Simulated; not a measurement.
# B2H (quartet): correlated methods under varied settings at a displaced geometry (v2)

Aim: run B2H (quartet) at one geometry under a spread of methods and options, and see what each costs and gives.

Program: an electronic-structure code, Gaussian basis. Level of theory: the settings change from run to run. These are calculated values, not measurements.

16 further runs of the same task are left out: 9 that didn't finish, 7 set aside as unsound or not needed.

## Step 1: The system

The geometry is a PBE0/def2-TZVP stationary point (not a proven minimum) with its atoms shifted at random (size 0.100 Å).

3 atoms, charge 0, spin multiplicity 4.

Atoms are counted from 1 here; the program's logs count them from 0.

Bond lengths: B1–B2 1.518 Å, B1–H3 1.185 Å. Angles: B2–B1–H3 169.5°.

## Step 2: CCSD(T)/6-31G

File in.yaml:

```yaml
crystal:
  periodic: [false, false, false]
  atoms:
    - {symbol: B, position_ang: [0.084376, 0.005225, 0.109058]}
    - {symbol: B, position_ang: [-0.080498, 0.013599, -1.399776]}
    - {symbol: H, position_ang: [-0.003878, -0.018825, 1.290718]}
basis:
  gaussian: {orbitals: 6-31G, point_charges: [{charge: -0.50, position_ang: [4.706, -0.293, 0.267]}]}
magnetization: {spin_polarized: false, initial_magnetization: 3}
hamiltonian: {xc: {name: PBE0}}
correlation: {method: ccsd_t, electrons: outside_noble_gas}
output: {forces: true}
```

Command:

```console
$ dft run in.yaml --threads 1 --pin off --events-out ev --progress --plain --max-ram 2393MiB
```

What it wrote (excerpt; [...] marks lines left out):

```text
Functional definition: PBE0
  name "PBE0"
  cite "Adamo & Barone, J. Chem. Phys. 110, 6158 (1999) doi:10.1063/1.478522"
  cite "Perdew, Burke & Ernzerhof, Phys. Rev. Lett. 77, 3865 (1996) doi:10.1103/PhysRevLett.77.3865"
  parent pbe
[...]
284 factors; integrals over basis functions are off by at most 2.3e-4 eV
[...]
mean field -1360.82255313 eV, -50.0093064290 hartree, gradient 4.2e-6 eV, S^2 3.750000; 0 other end points of the search recorded, 0 dependent functions left out
[...]
2 core orbitals not correlated: weight in the atoms' cores, before any rotation towards them, 1.000 or more for the frozen orbitals, at most 0.000 for the correlated occupied ones
reference -1354.37170844 eV, -49.7722422589 hartree; 5, 2 occupied and 13, 16 virtual orbitals, 284 factors
second order -1.84448834 eV of doubles, -0.09216411 eV of singles
cycle   1  -2.27688484 eV  change   -3.4e-1 eV  update   4.9e-2
[...]
cycle  11  -2.43322473 eV  change   -1.1e-7 eV  update   9.3e-7
perturbative correction -0.05698891 eV, -0.0020943040 hartree
[...]
Total energy: -1356.86192208 eV, -49.8637559223 hartree
Atom 0 at     0.084376     0.005225     0.109058 Å, force    -0.145101    -0.033331     1.017133 eV/Å
Atom 1 at    -0.080498     0.013599    -1.399776 Å, force    -0.009681     0.020067    -1.178014 eV/Å
Atom 2 at    -0.003878    -0.018825     1.290718 Å, force     0.167241     0.012395     0.154462 eV/Å
Dipole moment:     0.055652    -0.003162     0.129075 e Å
```

Wall time 1.8 s (1 thread of Intel Xeon Platinum 8259CL at 2.50GHz, shared host).

From the report: correlation -2.4902 eV; T1 0.015; largest double amplitude 0.10. The orbitals are Kohn-Sham ones, so correlation energy and T1 don't compare with those on Hartree-Fock orbitals.

## Step 3: CCSD on ROHF/def2-SVP

File in.yaml:

```yaml
crystal:
  periodic: [false, false, false]
  atoms:
    - {symbol: B, position_ang: [0.084376, 0.005225, 0.109058]}
    - {symbol: B, position_ang: [-0.080498, 0.013599, -1.399776]}
    - {symbol: H, position_ang: [-0.003878, -0.018825, 1.290718]}
basis:
  gaussian: {orbitals: def2-SVP}
magnetization: {spin_polarized: false, initial_magnetization: 3}
correlation: {method: ccsd, electrons: valence}
scf: {lower_state_search: light}
```

The command is unchanged.

What it wrote (excerpt; [...] marks lines left out):

```text
Functional definition: HF
  name "HF"
  cite "Fock, Z. Phys. 61, 126 (1930) doi:10.1007/BF01340294"
  parent pbe
[...]
341 factors; integrals over basis functions are off by at most 1.2e-3 eV
[...]
mean field -1353.75636057 eV, -49.7496286419 hartree, gradient 2.3e-6 eV, S^2 3.750000; 0 other end points of the search recorded, 0 dependent functions left out
2 core orbitals not correlated: weight in the atoms' cores, before any rotation towards them, 1.000 or more for the frozen orbitals, at most 0.000 for the correlated occupied ones
reference -1353.75636057 eV, -49.7496286419 hartree; 5, 2 occupied and 26, 29 virtual orbitals, 341 factors
second order -2.78346898 eV of doubles, -0.02159856 eV of singles
cycle   1  -3.27684383 eV  change   -4.7e-1 eV  update   5.5e-2
[...]
cycle  10  -3.47293769 eV  change   -3.2e-6 eV  update   4.3e-6
Total energy: -1357.22929826 eV, -49.8772567479 hartree
```

Run time: 0.55 s. Hardware: 1 thread of Intel Xeon Platinum 8259CL at 2.50GHz, shared host.

From the report: correlation -3.4729 eV; T1 0.023; largest double amplitude 0.08.

## Step 4: CCSD on ROHF/6-31G

Edit in.yaml of step 3 so:

```diff
@@ -7,5 +7,6 @@
 basis:
-  gaussian: {orbitals: def2-SVP}
+  gaussian: {orbitals: 6-31G}
 magnetization: {spin_polarized: false, initial_magnetization: 3}
-correlation: {method: ccsd, electrons: valence}
-scf: {lower_state_search: light}
+correlation: {method: ccsd, electrons: outside_noble_gas}
+scf: {lower_state_search: off}
+output: {forces: true}
```

Same command.

What it wrote (excerpt; [...] marks lines left out):

```text
Functional definition: HF
  name "HF"
  cite "Fock, Z. Phys. 61, 126 (1930) doi:10.1007/BF01340294"
  parent pbe
[...]
284 factors; integrals over basis functions are off by at most 2.3e-4 eV
[...]
mean field -1354.48255965 eV, -49.7763159657 hartree, gradient 1.5e-6 eV, S^2 3.750000; 0 other end points of the search recorded, 0 dependent functions left out
2 core orbitals not correlated: weight in the atoms' cores, before any rotation towards them, 1.000 or more for the frozen orbitals, at most 0.000 for the correlated occupied ones
reference -1354.48255965 eV, -49.7763159657 hartree; 5, 2 occupied and 13, 16 virtual orbitals, 284 factors
second order -1.75030277 eV of doubles, -0.02205322 eV of singles
cycle   1  -2.13895245 eV  change   -3.7e-1 eV  update   5.4e-2
[...]
cycle  12  -2.33428939 eV  change    5.2e-7 eV  update   5.3e-7
[...]
Total energy: -1356.81684904 eV, -49.8620995186 hartree
Atom 0 at     0.084376     0.005225     0.109058 Å, force    -0.198367    -0.030080     0.984308 eV/Å
Atom 1 at    -0.080498     0.013599    -1.399776 Å, force     0.022904     0.017925    -1.121247 eV/Å
Atom 2 at    -0.003878    -0.018825     1.290718 Å, force     0.175463     0.012155     0.136939 eV/Å
Dipole moment:     0.011481    -0.000536     0.101812 e Å
Checks for a lower state left out: starts, cluster_reference, orbital_swaps, neighbouring_geometries, increment
```

It took 0.48 s on 1 thread of Intel Xeon Platinum 8259CL at 2.50GHz, shared host.

From the report: correlation -2.3343 eV; T1 0.021; largest double amplitude 0.10.

## Step 5: MP2 on ROHF/def2-mTZVP

Edit in.yaml of step 4 so:

```diff
@@ -7,6 +7,6 @@
 basis:
-  gaussian: {orbitals: 6-31G}
+  gaussian: {orbitals: def2-mTZVP}
 magnetization: {spin_polarized: false, initial_magnetization: 3}
-correlation: {method: ccsd, electrons: outside_noble_gas}
-scf: {lower_state_search: off}
+correlation: {method: mp2, electrons: all}
+scf: {lower_state_search: light}
 output: {forces: true}
```

The command is unchanged.

What it wrote (excerpt; [...] marks lines left out):

```text
Functional definition: HF
  name "HF"
  cite "Fock, Z. Phys. 61, 126 (1930) doi:10.1007/BF01340294"
  parent pbe
[...]
387 factors; integrals over basis functions are off by at most 9.5e-4 eV
[...]
mean field -1355.17620788 eV, -49.8018070680 hartree, gradient 3.0e-6 eV, S^2 3.750000; 0 other end points of the search recorded, 0 dependent functions left out
[...]
reference -1355.17620788 eV, -49.8018070680 hartree; 7, 4 occupied and 34, 37 virtual orbitals, 387 factors
second order -3.52449060 eV of doubles, -0.02409107 eV of singles
[...]
Total energy: -1358.72478954 eV, -49.9322150389 hartree
Atom 0 at     0.084376     0.005225     0.109058 Å, force    -0.437885    -0.038292     0.213116 eV/Å
Atom 1 at    -0.080498     0.013599    -1.399776 Å, force     0.190417     0.012760     0.178680 eV/Å
Atom 2 at    -0.003878    -0.018825     1.290718 Å, force     0.247469     0.025533    -0.391795 eV/Å
Dipole moment:     0.006121    -0.001429     0.133948 e Å
```

Wall time 0.72 s (1 thread of Intel Xeon Platinum 8259CL at 2.50GHz, shared host).

## Step 6: CCSDT/6-31G

File in.yaml:

```yaml
crystal:
  periodic: [false, false, false]
  atoms:
    - {symbol: B, position_ang: [0.084376, 0.005225, 0.109058]}
    - {symbol: B, position_ang: [-0.080498, 0.013599, -1.399776]}
    - {symbol: H, position_ang: [-0.003878, -0.018825, 1.290718]}
basis:
  gaussian: {orbitals: 6-31G}
magnetization: {spin_polarized: true, initial_magnetization: 3}
hamiltonian: {xc: {name: B3LYP}}
correlation: {method: ccsdt, electrons: valence}
output: {forces: true}
```

Same command.

What it wrote (excerpt; [...] marks lines left out):

```text
Functional definition: B3LYP
  name "B3LYP"
  cite "Stephens, Devlin, Chabalowski & Frisch, J. Phys. Chem. 98, 11623 (1994) doi:10.1021/j100096a001"
  cite "Becke, Phys. Rev. A 38, 3098 (1988) doi:10.1103/PhysRevA.38.3098"
  cite "Lee, Yang & Parr, Phys. Rev. B 37, 785 (1988) doi:10.1103/PhysRevB.37.785"
  cite "Vosko, Wilk & Nusair, Can. J. Phys. 58, 1200 (1980) doi:10.1139/p80-159"
[...]
437 factors; integrals over basis functions are off by at most 1.5e-7 eV
[...]
mean field -1362.94010496 eV, -50.0871250233 hartree, gradient 1.6e-6 eV, S^2 3.752119; 0 other end points of the search recorded, 0 dependent functions left out
2 core orbitals not correlated: weight in the atoms' cores, before any rotation towards them, 1.000 or more for the frozen orbitals, at most 0.000 for the correlated occupied ones
reference -1354.34597322 eV, -49.7712965070 hartree; 5, 2 occupied and 13, 16 virtual orbitals, 437 factors
second order -1.85268370 eV of doubles, -0.09381543 eV of singles
cycle   1  -2.28141689 eV  change   -3.4e-1 eV  update   5.2e-2
[...]
cycle  15  -2.51036363 eV  change    3.8e-7 eV  update   1.7e-7
[...]
Total energy: -1356.85633684 eV, -49.8635506687 hartree
Atom 0 at     0.084376     0.005225     0.109058 Å, force    -0.174241    -0.029147     1.054593 eV/Å
Atom 1 at    -0.080498     0.013599    -1.399776 Å, force     0.007025     0.018147    -1.225820 eV/Å
Atom 2 at    -0.003878    -0.018825     1.290718 Å, force     0.167217     0.011000     0.171226 eV/Å
Dipole moment:     0.011142    -0.000564     0.101811 e Å
```

Wall time 4.3 s (1 thread of Intel Xeon Platinum 8259CL at 2.50GHz, shared host).

From the report: ⟨S²⟩ of the determinant 3.752 (pure quartet: 3.75); correlation -2.5104 eV; T1 0.014; largest double amplitude 0.10. The orbitals are Kohn-Sham ones, so correlation energy and T1 don't compare with those on Hartree-Fock orbitals.

## Step 7: The runs in one table

Where basis and cores are those of an earlier FCI/6-31G run (-1356.8939 eV), and the state is the same kind, the miss against it is given.

```
                                                  level         correlated  functions  energy (eV)  from FCI (meV)    time
CCSD(T)/6-31G (beside a point charge, on PBE0 orbitals)  outside noble gas         20   -1356.8619                   1.8 s
                                  CCSD on ROHF/def2-SVP            valence         33   -1357.2293                  0.55 s
                                     CCSD on ROHF/6-31G  outside noble gas         20   -1356.8168            77.1  0.48 s
                                 MP2 on ROHF/def2-mTZVP                all         41   -1358.7248                  0.72 s
                        CCSDT/6-31G (on B3LYP orbitals)            valence         20   -1356.8563            37.6   4.3 s
```

## Step 8: Summary of results

| quantity | value |
| --- | --- |
| runs | 5 |
| quickest | CCSD on ROHF/6-31G, 0.48 s |
| slowest | CCSDT/6-31G (on B3LYP orbitals), 4.3 s |

**Reading.** Total energies in different bases, with other cores or another treatment of relativity can't be set against each other. CCSDT/6-31G (on B3LYP orbitals) took 9 times as long as CCSD on ROHF/6-31G; the jobs differ in more than the method. Among the correlated runs with a miss given, it spans +38 to +77 meV. Cores frozen from Kohn-Sham orbitals shift the total energy.
